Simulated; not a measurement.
# CH₄Si (triplet): one geometry, many settings at distance C1–H5 along a hydrogen transfer = 1.305 Å

Aim: run CH₄Si (triplet) at one geometry under a spread of methods and options, and see what each costs and gives.

Program: an electronic-structure code, Gaussian basis. Level of theory: the settings change from run to run. These are calculated values, not measurements.

7 further runs of the same task are left out: 1 for a mislabelled method, 4 that didn't finish, 2 set aside as unsound or not needed.

## (1) The system

The geometry derives from fragments relaxed apart (PBE0/def2-TZVP) and kept rigid, so it is no stationary point. A hydrogen atom is moved between rigid fragments.

6 atoms, charge 0, spin multiplicity 3.

Atoms are counted from 1 here; the program's logs count them from 0.

Bond lengths: C1–H2 1.090 Å, C1–H3 1.090 Å, C1–H4 1.090 Å, C1–H5 1.305 Å, H5–Si6 1.601 Å. Angles: H2–C1–H3 109.5°, H2–C1–H4 109.5°, H2–C1–H5 109.5°, H3–C1–H4 109.5°, H3–C1–H5 109.5°, H4–C1–H5 109.5°, C1–H5–Si6 180.0°.

## (2) CCSD/cc-pVDZ

in.yaml reads:

```yaml
crystal:
  periodic: [false, false, false]
  atoms:
    - {symbol: C, position_ang: [-1.854460, 0.000000, 0.000000]}
    - {symbol: H, position_ang: [-2.217666, 1.027301, 0.000000]}
    - {symbol: H, position_ang: [-2.217666, -0.513650, 0.889668]}
    - {symbol: H, position_ang: [-2.217666, -0.513650, -0.889669]}
    - {symbol: H, position_ang: [-0.549460, 0.000000, 0.000000]}
    - {symbol: Si, position_ang: [1.051540, 0.000000, 0.000000]}
basis:
  gaussian: {orbitals: cc-pVDZ}
magnetization: {spin_polarized: true, initial_magnetization: 2}
hamiltonian: {xc: {name: B3LYP}}
correlation: {method: ccsd, electrons: outside_noble_gas, diis_vectors: 1}
scf: {lower_state_search: off}
```

Command:

```
$ dft run in.yaml --threads 1 --pin off --events-out ev --progress --plain --max-ram 2393MiB
```

What it wrote:

```text
Functional definition: B3LYP
  name "B3LYP"
  cite "Stephens, Devlin, Chabalowski & Frisch, J. Phys. Chem. 98, 11623 (1994) doi:10.1021/j100096a001"
  cite "Becke, Phys. Rev. A 38, 3098 (1988) doi:10.1103/PhysRevA.38.3098"
  cite "Lee, Yang & Parr, Phys. Rev. B 37, 785 (1988) doi:10.1103/PhysRevB.37.785"
  cite "Vosko, Wilk & Nusair, Can. J. Phys. 58, 1200 (1980) doi:10.1139/p80-159"
  parameter a0 = 0.2
  parameter ax = 0.72
  parameter ac = 0.81
  exchange = (1 - a0 - ax)*slater_x + ax*b88_x + a0*exact_x
  correlation = (1 - ac)*vwn_rpa_c + ac*lyp_c
these checks for a lower state are left out or cut short: stability, starts, cluster_reference, orbital_swaps, neighbouring_geometries, increment
491 factors; integrals over basis functions are off by at most 1.1e-3 eV
mean field evaluation 1: about -8969.7114 eV, gradient 3.3e1 eV
mean field evaluation 2: about -8969.8130 eV, gradient 3.3e1 eV
mean field evaluation 4: about -8975.2556 eV, gradient 6.4e0 eV
mean field evaluation 8: about -8975.6607 eV, gradient 3.2e-1 eV
mean field evaluation 16: about -8975.6620 eV, gradient 1.8e-4 eV
mean field -8976.40724148 eV, -329.8768816970 hartree, gradient 1.7e-6 eV, S^2 2.005426; 0 other end points of the search recorded, 0 dependent functions left out
6 core orbitals not correlated: weight in the atoms' cores, before any rotation towards them, 1.000 or more for the frozen orbitals, at most 0.000 for the correlated occupied ones
reference -8952.26739113 eV, -328.9897585594 hartree; 7, 5 occupied and 39, 41 virtual orbitals, 491 factors
second order -6.21382671 eV of doubles, -0.19237042 eV of singles
cycle   1  -7.01205768 eV  change   -6.1e-1 eV  update   7.0e-2
cycle   2  -7.26074115 eV  change   -2.5e-1 eV  update   2.3e-2
cycle   3  -7.28936290 eV  change   -2.9e-2 eV  update   9.3e-3
cycle   4  -7.30743456 eV  change   -1.8e-2 eV  update   3.9e-3
cycle   5  -7.30798464 eV  change   -5.5e-4 eV  update   2.1e-3
cycle   6  -7.31089460 eV  change   -2.9e-3 eV  update   1.1e-3
cycle   7  -7.31090789 eV  change   -1.3e-5 eV  update   6.7e-4
cycle   8  -7.31149624 eV  change   -5.9e-4 eV  update   3.5e-4
cycle   9  -7.31135201 eV  change    1.4e-4 eV  update   2.3e-4
cycle  10  -7.31149283 eV  change   -1.4e-4 eV  update   1.4e-4
cycle  11  -7.31142351 eV  change    6.9e-5 eV  update   8.8e-5
cycle  12  -7.31147620 eV  change   -5.3e-5 eV  update   5.0e-5
cycle  13  -7.31145058 eV  change    2.6e-5 eV  update   3.0e-5
cycle  14  -7.31146814 eV  change   -1.8e-5 eV  update   1.9e-5
cycle  15  -7.31145938 eV  change    8.8e-6 eV  update   1.2e-5
Total energy: -8959.57885052 eV, -329.2584497358 hartree
Checks for a lower state left out: stability, starts, cluster_reference, orbital_swaps, neighbouring_geometries, increment
```

Run time: 2 s. Hardware: 1 thread of Arm Neoverse V2, shared host.

From the report: ⟨S²⟩ of the determinant 2.005 (pure triplet: 2.00); correlation -7.3115 eV; T1 0.011; largest double amplitude 0.10. The orbitals are Kohn-Sham ones, so correlation energy and T1 don't compare with those on Hartree-Fock orbitals.

## (3) CISD/STO-3G

in.yaml, as its differences from that of step 2:

```diff
@@ -10,6 +10,5 @@
 basis:
-  gaussian: {orbitals: cc-pVDZ}
-magnetization: {spin_polarized: true, initial_magnetization: 2}
-hamiltonian: {xc: {name: B3LYP}}
-correlation: {method: ccsd, electrons: outside_noble_gas, diis_vectors: 1}
-scf: {lower_state_search: off}
+  gaussian: {orbitals: STO-3G}
+magnetization: {spin_polarized: false, initial_magnetization: 2}
+hamiltonian: {pseudopotentials: {relativity: scalar}}
+correlation: {active_space: {ras: {orbitals: [5, 2, 5], electrons: 12, max_holes: 2, max_particles: 2}, fixed_orbitals: true}}
```

Same command.

What it wrote:

```text
Functional definition: HF
  name "HF"
  cite "Fock, Z. Phys. 61, 126 (1930) doi:10.1007/BF01340294"
  parent pbe
  exchange = exact_x
  correlation = 0
212 factors; integrals over basis functions are off by at most 2.5e-5 eV
mean field evaluation 1: about -8859.7702 eV, gradient 6.9e0 eV
mean field evaluation 2: about -8859.8337 eV, gradient 6.8e0 eV
mean field evaluation 4: about -8860.0994 eV, gradient 7.9e-1 eV
mean field evaluation 8: about -8860.1055 eV, gradient 1.1e-2 eV
mean field evaluation 16: about -8860.2782 eV, gradient 1.7e-2 eV
mean field evaluation 32: about -8860.2782 eV, gradient 6.8e-7 eV
mean field -8860.27819092 eV, -325.6092178041 hartree, gradient 6.8e-7 eV, S^2 2.000000; 6 other end points of the search recorded, 0 dependent functions left out
reference -8860.27819092 eV, -325.6092178041 hartree; 13, 11 occupied and 5, 7 virtual orbitals, 212 factors
state -8863.02529290 eV, -325.7101719397 hartree
Total energy: -8863.02529290 eV, -325.7101719397 hartree
Relativity: scalar
```

Run time: 0.36 s. Hardware: 1 thread of Arm Neoverse V2, shared host.

From the report: 3,058 determinants.

## (4) BCCD(T) on UHF/cc-pVDZ

in.yaml, as its differences from that of step 3:

```diff
@@ -10,5 +10,5 @@
 basis:
-  gaussian: {orbitals: STO-3G}
-magnetization: {spin_polarized: false, initial_magnetization: 2}
-hamiltonian: {pseudopotentials: {relativity: scalar}}
-correlation: {active_space: {ras: {orbitals: [5, 2, 5], electrons: 12, max_holes: 2, max_particles: 2}, fixed_orbitals: true}}
+  gaussian: {orbitals: cc-pVDZ}
+magnetization: {spin_polarized: true, initial_magnetization: 2}
+correlation: {method: bccd_t, electrons: valence}
+output: {forces: true}
```

The command is unchanged.

What it wrote:

```text
Functional definition: HF
  name "HF"
  cite "Fock, Z. Phys. 61, 126 (1930) doi:10.1007/BF01340294"
  parent pbe
  exchange = exact_x
  correlation = 0
491 factors; integrals over basis functions are off by at most 1.1e-3 eV
mean field evaluation 1: about -8949.6902 eV, gradient 1.6e1 eV
mean field evaluation 2: about -8949.7241 eV, gradient 1.6e1 eV
mean field evaluation 4: about -8951.6106 eV, gradient 2.0e0 eV
mean field evaluation 8: about -8951.6788 eV, gradient 3.4e-3 eV
mean field evaluation 16: about -8951.6788 eV, gradient 1.2e-3 eV
mean field evaluation 32: about -8952.5709 eV, gradient 3.3e-4 eV
mean field evaluation 64: about -8952.5626 eV, gradient 3.4e-1 eV
mean field evaluation 96: about -8952.5105 eV, gradient 8.2e-1 eV
mean field evaluation 128: about -8950.7708 eV, gradient 7.9e0 eV
mean field evaluation 160: about -8952.5709 eV, gradient 1.6e-3 eV
mean field evaluation 192: about -8947.5411 eV, gradient 4.2e0 eV
mean field evaluation 224: about -8952.5709 eV, gradient 8.8e-3 eV
mean field evaluation 256: about -8952.5709 eV, gradient 9.1e-3 eV
mean field -8952.57094546 eV, -329.0009139751 hartree, gradient 9.8e-6 eV, S^2 2.023864; 12 other end points of the search recorded, 0 dependent functions left out
determinant -8952.57094546 eV, -329.0009139751 hartree, with singles and doubles -8959.65580250 eV, -329.2612776691 hartree
determinant -8951.67881037 eV, -328.9681286152 hartree, with singles and doubles -8958.81171415 eV, -329.2302579945 hartree
6 core orbitals not correlated: weight in the atoms' cores, before any rotation towards them, 1.000 or more for the frozen orbitals, at most 0.000 for the correlated occupied ones
reference -8952.57094546 eV, -329.0009139751 hartree; 7, 5 occupied and 39, 41 virtual orbitals, 491 factors
second order -5.96676765 eV of doubles, -0.00000000 eV of singles
cycle   1  -7.07844799 eV  change    6.4e-3 eV  update   7.2e-3
cycle   2  -7.07629109 eV  change    2.2e-3 eV  update   2.9e-3
cycle   3  -7.07547763 eV  change    8.1e-4 eV  update   2.0e-3
cycle   4  -7.07515952 eV  change    3.2e-4 eV  update   1.1e-3
cycle   5  -7.07555826 eV  change   -4.0e-4 eV  update   3.7e-4
cycle   6  -7.07558780 eV  change   -3.0e-5 eV  update   1.7e-4
cycle   7  -7.07558700 eV  change    8.0e-7 eV  update   7.7e-5
cycle   8  -7.07559011 eV  change   -3.1e-6 eV  update   3.2e-5
cycle   9  -7.07558575 eV  change    4.4e-6 eV  update   1.3e-5
cycle  10  -7.07558526 eV  change    5.0e-7 eV  update   4.1e-6
cycle  11  -7.07558572 eV  change   -4.6e-7 eV  update   1.4e-6
cycle  12  -7.07558600 eV  change   -2.8e-7 eV  update   5.9e-7
perturbative correction -0.20575492 eV, -0.0075613539 hartree
the calculation of the forces begins
Total energy: -8959.85228638 eV, -329.2684983185 hartree
Atom 0 at    -1.854460     0.000000     0.000000 Å, force     2.079452     0.000017     0.000000 eV/Å
Atom 1 at    -2.217666     1.027301     0.000000 Å, force     0.277920     0.583333    -0.000000 eV/Å
Atom 2 at    -2.217666    -0.513650     0.889668 Å, force     0.277915    -0.291675     0.505193 eV/Å
Atom 3 at    -2.217666    -0.513650    -0.889669 Å, force     0.277915    -0.291675    -0.505193 eV/Å
Atom 4 at    -0.549460     0.000000     0.000000 Å, force    -5.101674     0.000000     0.000000 eV/Å
Atom 5 at     1.051540     0.000000     0.000000 Å, force     2.188473     0.000000     0.000000 eV/Å
Dipole moment:    -0.519289     0.000000     0.000000 e Å
```

It took 8.5 s on 1 thread of Arm Neoverse V2, shared host.

From the report: ⟨S²⟩ of the determinant 2.024 (pure triplet: 2.00); correlation -7.2813 eV; largest double amplitude 0.10.

## (5) CCSDT on ROHF/6-31G*

in.yaml, as its differences from that of step 4:

```diff
@@ -10,5 +10,5 @@
 basis:
-  gaussian: {orbitals: cc-pVDZ}
-magnetization: {spin_polarized: true, initial_magnetization: 2}
-correlation: {method: bccd_t, electrons: valence}
-output: {forces: true}
+  gaussian: {orbitals: "6-31G*"}
+magnetization: {spin_polarized: false, initial_magnetization: 2}
+correlation: {method: ccsdt, electrons: outside_noble_gas}
+accuracy: high
```

Launched as before.

What it wrote:

```text
Functional definition: HF
  name "HF"
  cite "Fock, Z. Phys. 61, 126 (1930) doi:10.1007/BF01340294"
  parent pbe
  exchange = exact_x
  correlation = 0
862 factors; integrals over basis functions are off by at most 3.3e-9 eV
mean field evaluation 1: about -8950.9441 eV, gradient 1.4e1 eV
mean field evaluation 2: about -8950.9587 eV, gradient 1.4e1 eV
mean field evaluation 4: about -8951.8165 eV, gradient 1.7e0 eV
mean field evaluation 8: about -8951.8263 eV, gradient 3.0e-4 eV
mean field evaluation 16: about -8950.9445 eV, gradient 1.4e1 eV
mean field evaluation 32: about -8951.8263 eV, gradient 3.3e-3 eV
mean field evaluation 64: about -8950.8234 eV, gradient 3.6e-2 eV
mean field evaluation 96: about -8950.8235 eV, gradient 4.1e-3 eV
mean field evaluation 128: about -8950.8235 eV, gradient 3.3e-3 eV
mean field evaluation 160: about -8950.8195 eV, gradient 5.9e-1 eV
mean field -8951.82628885 eV, -328.9735483496 hartree, gradient 9.9e-9 eV, S^2 2.000000; 7 other end points of the search recorded, 0 dependent functions left out
mean field evaluation 192: about -8951.0419 eV, gradient 9.3e-4 eV
mean field evaluation 224: about -8951.0419 eV, gradient 4.4e-4 eV
determinant -8951.82628885 eV, -328.9735483496 hartree, with singles and doubles -8958.04115425 eV, -329.2019404402 hartree
determinant -8950.82344977 eV, -328.9366946929 hartree, with singles and doubles -8957.14962670 eV, -329.1691774071 hartree
6 core orbitals not correlated: weight in the atoms' cores, before any rotation towards them, 1.000 or more for the frozen orbitals, at most 0.000 for the correlated occupied ones
reference -8951.82628885 eV, -328.9735483496 hartree; 7, 5 occupied and 29, 31 virtual orbitals, 862 factors
second order -5.15549912 eV of doubles, -0.06907704 eV of singles
cycle   1  -5.88900410 eV  change   -6.6e-1 eV  update   8.0e-2
cycle   2  -6.27908553 eV  change   -3.9e-1 eV  update   3.4e-2
cycle   3  -6.39811302 eV  change   -1.2e-1 eV  update   1.6e-2
cycle   4  -6.39750442 eV  change    6.1e-4 eV  update   6.1e-3
cycle   5  -6.39902609 eV  change   -1.5e-3 eV  update   3.2e-3
cycle   6  -6.39971431 eV  change   -6.9e-4 eV  update   1.4e-3
cycle   7  -6.39920397 eV  change    5.1e-4 eV  update   6.8e-4
cycle   8  -6.39964714 eV  change   -4.4e-4 eV  update   4.3e-4
cycle   9  -6.39981263 eV  change   -1.7e-4 eV  update   2.5e-4
cycle  10  -6.39958534 eV  change    2.3e-4 eV  update   1.5e-4
cycle  11  -6.39968053 eV  change   -9.5e-5 eV  update   7.1e-5
cycle  12  -6.39969258 eV  change   -1.2e-5 eV  update   2.9e-5
cycle  13  -6.39971012 eV  change   -1.8e-5 eV  update   1.3e-5
cycle  14  -6.39971476 eV  change   -4.6e-6 eV  update   6.1e-6
cycle  15  -6.39971136 eV  change    3.4e-6 eV  update   2.6e-6
cycle  16  -6.39971051 eV  change    8.5e-7 eV  update   1.1e-6
cycle  17  -6.39971031 eV  change    2.0e-7 eV  update   5.1e-7
cycle  18  -6.39971027 eV  change    3.7e-8 eV  update   2.4e-7
cycle  19  -6.39971032 eV  change   -4.4e-8 eV  update   1.1e-7
cycle  20  -6.39971033 eV  change   -1.6e-8 eV  update   6.2e-8
cycle  21  -6.39971032 eV  change    1.5e-8 eV  update   4.1e-8
cycle  22  -6.39971033 eV  change   -1.4e-8 eV  update   3.5e-8
cycle  23  -6.39971035 eV  change   -1.3e-8 eV  update   2.7e-8
cycle  24  -6.39971033 eV  change    1.7e-8 eV  update   2.2e-8
cycle  25  -6.39971033 eV  change   -1.1e-9 eV  update   1.5e-8
cycle  26  -6.39971033 eV  change  -2.1e-10 eV  update   9.0e-9
cycle  27  -6.39971033 eV  change   -1.9e-9 eV  update   3.4e-9
cycle  28  -6.39971033 eV  change   2.2e-11 eV  update   1.4e-9
Total energy: -8958.22599919 eV, -329.2087333664 hartree
```

Run time: 15 s. Hardware: 1 thread of Arm Neoverse V2, shared host; peak memory 0.26 GiB.

From the report: correlation -6.3997 eV; T1 0.020; largest double amplitude 0.12.

## (6) The runs in one table

Where basis and cores are those of an earlier UCCSDT(Q)/cc-pVDZ run (-8959.8902 eV), and the state is the same kind, the miss against it is given.

```
                           level         correlated  functions  energy (eV)  from UCCSDT(Q) (meV)    time
CCSD/cc-pVDZ (on B3LYP orbitals)  outside noble gas         52   -8959.5789                 311.4     2 s
    CISD/STO-3G (relativity set)  outside noble gas         18   -8863.0253                        0.36 s
          BCCD(T) on UHF/cc-pVDZ            valence         52   -8959.8523                  37.9   8.5 s
            CCSDT on ROHF/6-31G*  outside noble gas         42   -8958.2260                          15 s
```

## (7) Summary of results

```
quantity                                 value
    runs                                     4
quickest  CISD/STO-3G (relativity set), 0.36 s
 slowest            CCSDT on ROHF/6-31G*, 15 s
```

**Reading.** Total energies in different bases, with other cores or another treatment of relativity can't be set against each other. CCSDT on ROHF/6-31G* took 42 times as long as CISD/STO-3G (relativity set); the jobs differ in more than the method. Among the correlated runs with a miss given, it spans +38 to +311 meV. Cores frozen from Kohn-Sham orbitals shift the total energy.
